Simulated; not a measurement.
# AlBH2+ (doublet): inputs that go wrong

3 inputs are run for AlBH2+ (doublet) as typed; the log has to tell whether the result can be used and what must change.

Computed with an electronic-structure code, Gaussian basis. Level: the settings change from run to run.

11 further runs of the same task are left out: 2 that didn't finish, 9 set aside as unsound or not needed. Runs told in other sessions of the task aren't counted.

## 1. The geometry

The geometry is a PBE0/def2-TZVP stationary point (not a proven minimum) of the parent state, kept for this charge and spin.

4 atoms, charge 1, spin multiplicity 2.

Atoms are counted from 1 here; the program's logs count them from 0.

Bond lengths: B1–Al2 2.055 Å, B1–H3 1.197 Å, Al2–H4 1.595 Å. Angles: Al2–B1–H3 139.8°, B1–Al2–H4 128.5°.

## 2. Input 1

The input, in.yaml:

```yaml
crystal:
  periodic: [false, false, false]
  atoms:
    - {symbol: B, position_ang: [0.000000, -0.236580, 1.427367]}
    - {symbol: Al, position_ang: [0.000000, 0.116336, -0.597031]}
    - {symbol: H, position_ang: [0.000000, 0.366780, 2.461377]}
    - {symbol: H, position_ang: [0.000000, -0.943450, -1.789164]}
basis:
  gaussian: {orbitals: 6-31G}
total_charge: 1
magnetization: {spin_polarized: false, initial_magnetization: 1}
correlation: {method: sc_nevpt2, electrons: outside_noble_gas, active_space: {window: {electrons: 1, orbitals: 2}, states: [{multiplicity: 2, weights: [0.5, 1, 1, 1]}], root: 1}}
accuracy: high
```

Started as:

```console
$ dft run in.yaml --threads 1 --pin off --events-out ev --progress --plain --max-ram 2393MiB
```

Standard output:

```text
Functional definition: HF
  name "HF"
  cite "Fock, Z. Phys. 61, 126 (1930) doi:10.1007/BF01340294"
  parent pbe
  exchange = exact_x
  correlation = 0
588 factors; integrals over basis functions are off by at most 3.7e-9 eV
mean field evaluation 1: about -7274.2445 eV, gradient 8.7e0 eV
mean field evaluation 2: about -7274.2453 eV, gradient 8.7e0 eV
mean field evaluation 4: about -7274.8986 eV, gradient 1.1e0 eV
mean field evaluation 8: about -7274.9142 eV, gradient 9.9e-2 eV
mean field evaluation 16: about -7274.9145 eV, gradient 2.2e-8 eV
mean field evaluation 32: about -7274.9120 eV, gradient 1.9e-1 eV
mean field -7274.91451569 eV, -267.3481773376 hartree, gradient 2.2e-8 eV, S^2 0.750000; 8 other end points of the search recorded, 0 dependent functions left out
reference -7274.91451569 eV, -267.3481773376 hartree; 10, 9 occupied and 16, 17 virtual orbitals, 588 factors
Error: 4 states are sought, and the space of determinants holds 2 states of this symmetry and spin
```

It took 0.33 s on 1 thread of INTEL XEON PLATINUM 8581C at 2.30GHz, shared host.

**Diagnosis.** The run stopped with an error. It says: «4 states are sought, and the space of determinants holds 2 states of this symmetry and spin». Cure: ask for fewer states or enlarge the space.

## 3. Input 2

The input, in.yaml:

```yaml
crystal:
  periodic: [false, false, false]
  atoms:
    - {symbol: B, position_ang: [0.000000, -0.236580, 1.427367]}
    - {symbol: Al, position_ang: [0.000000, 0.116336, -0.597031]}
    - {symbol: H, position_ang: [0.000000, 0.366780, 2.461377]}
    - {symbol: H, position_ang: [0.000000, -0.943450, -1.789164]}
basis:
  gaussian: {orbitals: STO-3G}
total_charge: 1
magnetization: {spin_polarized: false, initial_magnetization: 1}
correlation: {method: fic_mrcisd_q, electrons: outside_noble_gas, active_space: {window: {electrons: 3, orbitals: 3}, states: [{multiplicity: 2, irrep: 12, weights: [1]}]}}
scf: {lower_state_search: off}
```

Launched as before.

Standard output:

```text
Functional definition: HF
  name "HF"
  cite "Fock, Z. Phys. 61, 126 (1930) doi:10.1007/BF01340294"
  parent pbe
  exchange = exact_x
  correlation = 0
these checks for a lower state are left out or cut short: stability, starts, cluster_reference, orbital_swaps, neighbouring_geometries, increment
the irreps are read with x along [0.000, 1.000, 0.000], y along [0.000, 0.000, 1.000] and z along [1.000, 0.000, 0.000] of the geometry given
260 factors; integrals over basis functions are off by at most 4.1e-8 eV
mean field evaluation 1: about -7189.1400 eV, gradient 1.2e1 eV
mean field evaluation 2: about -7189.1368 eV, gradient 1.2e1 eV
mean field evaluation 4: about -7190.3402 eV, gradient 1.9e0 eV
mean field evaluation 8: about -7190.4252 eV, gradient 1.1e-4 eV
mean field -7190.42393474 eV, -264.2432057572 hartree, gradient 2.4e-6 eV, S^2 0.750000; 0 other end points of the search recorded, 0 dependent functions left out
reference -7190.42393474 eV, -264.2432057572 hartree; 10, 9 occupied and 6, 7 virtual orbitals, 260 factors
Error: the irrep 12 is not accepted for these orbitals, which take A', A'', or 1 to 2
```

Wall time 0.06 s (1 thread of INTEL XEON PLATINUM 8581C at 2.30GHz, shared host).

**Diagnosis.** The run stopped with an error. The symmetry label isn't among those of the (sub)group in which the program labels its orbitals. Cure: name an irrep that the log lists.

## 4. Input 3

The input, in.yaml:

```yaml
crystal:
  periodic: [false, false, false]
  atoms:
    - {symbol: B, position_ang: [0.000000, -0.447065, 2.697295]}
    - {symbol: Al, position_ang: [0.000000, 0.219840, -1.128209]}
    - {symbol: H, position_ang: [0.000000, 0.693104, 4.651264]}
    - {symbol: H, position_ang: [0.000000, -1.782837, -3.380983]}
basis:
  gaussian: {orbitals: 6-31G, fitting: {mean_field: def2-universal-jkfit}}
total_charge: 1
magnetization: {spin_polarized: true, initial_magnetization: 1}
correlation: {method: ccsdt, electrons: valence}
accuracy: high
scf: {omitted_lower_state_checks: [cluster_reference]}
output: {forces: true}
```

The command is unchanged.

Standard output:

```text
Functional definition: HF
  name "HF"
  cite "Fock, Z. Phys. 61, 126 (1930) doi:10.1007/BF01340294"
  parent pbe
  exchange = exact_x
  correlation = 0
these checks for a lower state are left out or cut short: cluster_reference
239 factors; integrals over basis functions are off by at most 1.7e-1 eV
mean field evaluation 1: about -7267.7673 eV, gradient 9.2e0 eV
mean field evaluation 2: about -7269.4762 eV, gradient 3.5e0 eV
mean field evaluation 4: about -7269.7145 eV, gradient 7.0e-1 eV
mean field evaluation 8: about -7269.6843 eV, gradient 4.2e-2 eV
mean field evaluation 16: about -7269.9919 eV, gradient 5.0e0 eV
mean field evaluation 32: about -7270.5617 eV, gradient 5.7e-6 eV
mean field evaluation 64: about -7270.0480 eV, gradient 7.7e-2 eV
mean field evaluation 96: about -7270.5426 eV, gradient 6.2e-1 eV
mean field evaluation 128: about -7269.7322 eV, gradient 8.4e-1 eV
mean field evaluation 160: about -7269.9547 eV, gradient 1.7e0 eV
mean field -7270.57742721 eV, -267.1887922758 hartree, gradient 2.8e-8 eV, S^2 1.561547; 22 other end points of the search recorded, 0 dependent functions left out
6 core orbitals not correlated: weight in the atoms' cores, before any rotation towards them, 1.000 or more for the frozen orbitals, at most 0.000 for the correlated occupied ones
reference -7270.57742721 eV, -267.1887922758 hartree; 4, 3 occupied and 16, 17 virtual orbitals, 239 factors
second order -1.30890401 eV of doubles, -0.00000000 eV of singles
cycle   1  -1.86123174 eV  change   -5.5e-1 eV  update   9.6e-2
cycle   2  -2.34843789 eV  change   -4.9e-1 eV  update   5.5e-2
cycle   3  -2.40251185 eV  change   -5.4e-2 eV  update   3.0e-2
cycle   4  -2.45765422 eV  change   -5.5e-2 eV  update   2.7e-2
cycle   5  -2.54899670 eV  change   -9.1e-2 eV  update   2.5e-2
cycle   6  -2.66313723 eV  change   -1.1e-1 eV  update   2.2e-2
cycle   7  -2.76753201 eV  change   -1.0e-1 eV  update   1.6e-2
cycle   8  -2.81279650 eV  change   -4.5e-2 eV  update   1.2e-2
cycle   9  -2.84069769 eV  change   -2.8e-2 eV  update   8.3e-3
cycle  10  -2.84340569 eV  change   -2.7e-3 eV  update   5.6e-3
cycle  11  -2.84538255 eV  change   -2.0e-3 eV  update   4.5e-3
cycle  12  -2.85330230 eV  change   -7.9e-3 eV  update   3.4e-3
cycle  13  -2.85210515 eV  change    1.2e-3 eV  update   2.7e-3
cycle  14  -2.85567297 eV  change   -3.6e-3 eV  update   2.0e-3
cycle  15  -2.85464291 eV  change    1.0e-3 eV  update   1.4e-3
cycle  16  -2.85441531 eV  change    2.3e-4 eV  update   1.1e-3
cycle  17  -2.85435188 eV  change    6.3e-5 eV  update   9.8e-4
cycle  18  -2.85521245 eV  change   -8.6e-4 eV  update   6.9e-4
cycle  19  -2.85609687 eV  change   -8.8e-4 eV  update   5.0e-4
cycle  20  -2.85670651 eV  change   -6.1e-4 eV  update   3.8e-4
cycle  21  -2.85692225 eV  change   -2.2e-4 eV  update   2.7e-4
cycle  22  -2.85719239 eV  change   -2.7e-4 eV  update   2.0e-4
cycle  23  -2.85764112 eV  change   -4.5e-4 eV  update   1.5e-4
cycle  24  -2.85789122 eV  change   -2.5e-4 eV  update   1.4e-4
cycle  25  -2.85827819 eV  change   -3.9e-4 eV  update   1.1e-4
cycle  26  -2.85842083 eV  change   -1.4e-4 eV  update   4.9e-5
cycle  27  -2.85850242 eV  change   -8.2e-5 eV  update   3.6e-5
cycle  28  -2.85853833 eV  change   -3.6e-5 eV  update   2.5e-5
cycle  29  -2.85856487 eV  change   -2.7e-5 eV  update   1.9e-5
cycle  30  -2.85857507 eV  change   -1.0e-5 eV  update   1.5e-5
cycle  31  -2.85858197 eV  change   -6.9e-6 eV  update   1.2e-5
cycle  32  -2.85858437 eV  change   -2.4e-6 eV  update   1.1e-5
cycle  33  -2.85858331 eV  change    1.1e-6 eV  update   8.7e-6
cycle  34  -2.85858257 eV  change    7.4e-7 eV  update   8.0e-6
cycle  35  -2.85858291 eV  change   -3.4e-7 eV  update   7.3e-6
cycle  36  -2.85858472 eV  change   -1.8e-6 eV  update   5.8e-6
cycle  37  -2.85858834 eV  change   -3.6e-6 eV  update   4.7e-6
cycle  38  -2.85859143 eV  change   -3.1e-6 eV  update   3.6e-6
cycle  39  -2.85859438 eV  change   -3.0e-6 eV  update   2.8e-6
cycle  40  -2.85859743 eV  change   -3.1e-6 eV  update   2.3e-6
cycle  41  -2.85859983 eV  change   -2.4e-6 eV  update   2.0e-6
cycle  42  -2.85860226 eV  change   -2.4e-6 eV  update   1.6e-6
cycle  43  -2.85860422 eV  change   -2.0e-6 eV  update   1.1e-6
cycle  44  -2.85860563 eV  change   -1.4e-6 eV  update   9.6e-7
cycle  45  -2.85860658 eV  change   -9.5e-7 eV  update   8.6e-7
cycle  46  -2.85860719 eV  change   -6.1e-7 eV  update   6.2e-7
cycle  47  -2.85860767 eV  change   -4.7e-7 eV  update   4.4e-7
cycle  48  -2.85860794 eV  change   -2.7e-7 eV  update   3.5e-7
cycle  49  -2.85860804 eV  change   -1.0e-7 eV  update   2.9e-7
cycle  50  -2.85860810 eV  change   -5.8e-8 eV  update   2.5e-7
cycle  51  -2.85860819 eV  change   -8.6e-8 eV  update   2.2e-7
cycle  52  -2.85860820 eV  change   -7.8e-9 eV  update   1.8e-7
cycle  53  -2.85860817 eV  change    2.1e-8 eV  update   1.6e-7
cycle  54  -2.85860815 eV  change    2.9e-8 eV  update   1.4e-7
cycle  55  -2.85860810 eV  change    4.1e-8 eV  update   1.1e-7
cycle  56  -2.85860810 eV  change    3.8e-9 eV  update   8.9e-8
cycle  57  -2.85860809 eV  change    1.2e-8 eV  update   7.6e-8
cycle  58  -2.85860807 eV  change    2.2e-8 eV  update   6.4e-8
cycle  59  -2.85860811 eV  change   -4.4e-8 eV  update   5.8e-8
cycle  60  -2.85860813 eV  change   -2.1e-8 eV  update   4.4e-8
cycle  61  -2.85860814 eV  change   -1.2e-8 eV  update   3.3e-8
cycle  62  -2.85860814 eV  change    4.2e-9 eV  update   2.6e-8
cycle  63  -2.85860813 eV  change    8.0e-9 eV  update   2.1e-8
cycle  64  -2.85860813 eV  change    4.9e-9 eV  update   1.5e-8
cycle  65  -2.85860813 eV  change   -1.1e-9 eV  update   1.1e-8
cycle  66  -2.85860813 eV  change   -1.0e-9 eV  update   9.0e-9
cycle  67  -2.85860813 eV  change  -2.9e-10 eV  update   7.3e-9
cycle  68  -2.85860813 eV  change    1.6e-9 eV  update   5.5e-9
cycle  69  -2.85860812 eV  change    1.6e-9 eV  update   4.1e-9
cycle  70  -2.85860812 eV  change    1.4e-9 eV  update   3.3e-9
cycle  71  -2.85860812 eV  change    1.6e-9 eV  update   2.8e-9
cycle  72  -2.85860812 eV  change    2.2e-9 eV  update   2.4e-9
cycle  73  -2.85860812 eV  change    2.4e-9 eV  update   1.9e-9
cycle  74  -2.85860812 eV  change    1.9e-9 eV  update   1.4e-9
cycle  75  -2.85860811 eV  change    1.6e-9 eV  update   1.0e-9
cycle  76  -2.85860811 eV  change    1.7e-9 eV  update  7.8e-10
cycle  77  -2.85860811 eV  change   9.3e-10 eV  update  6.0e-10
cycle  78  -2.85860811 eV  change   4.8e-10 eV  update  4.6e-10
cycle  79  -2.85860811 eV  change   2.4e-10 eV  update  3.9e-10
cycle  80  -2.85860811 eV  change   1.4e-10 eV  update  3.1e-10
cycle  81  -2.85860811 eV  change   8.0e-11 eV  update  2.6e-10
the calculation of the forces begins
Total energy: -7273.43603532 eV, -267.2938441862 hartree
Atom 0 at     0.000000    -0.447065     2.697295 Å, force     0.000000     1.066609     1.302281 eV/Å
Atom 1 at     0.000000     0.219840    -1.128209 Å, force     0.000000    -0.055075     0.200953 eV/Å
Atom 2 at     0.000000     0.693104     4.651264 Å, force    -0.000000    -0.976496    -1.464645 eV/Å
Atom 3 at     0.000000    -1.782837    -3.380983 Å, force    -0.000000    -0.035038    -0.038589 eV/Å
Dipole moment:     0.000000     0.101803    -0.878545 e Å
Checks for a lower state left out: cluster_reference
```

Run time: 8.5 s. Hardware: 1 thread of INTEL XEON PLATINUM 8581C at 2.30GHz, shared host.

**Diagnosis.** The run converged, which proves nothing about the input. The coordinates are scaled by the bohr-ångström factor. The shortest distance is 2.26 Å, against 1.20 Å in the geometry of step 1. Its energy belongs to another geometry. Fix: restore the coordinates in ångström.

## 5. Summary

```
input                 level                ended                                                                                            cause    time
    1     NEVPT2(1,2)/6-31G  stopped by an error      4 states are sought, and the space of determinants holds 2 states of this symmetry and spin  0.33 s
    2  MRCISD+Q(3,3)/STO-3G  stopped by an error  the symmetry label isn't among those of the (sub)group in which the program labels its orbitals  0.06 s
    3    CCSDT on UHF/6-31G            converged                                           the coordinates are scaled by the bohr-ångström factor   8.5 s
```

2 stopped by an error, 1 converged. The input that converges on a wrong geometry or spin is the dangerous one: no error points at it, so geometry and ⟨S²⟩ have to be checked.

Hardware used for the timed runs behind this: one thread of Intel Xeon Platinum 8581C. The machines were shared with other jobs. The program was a development build.
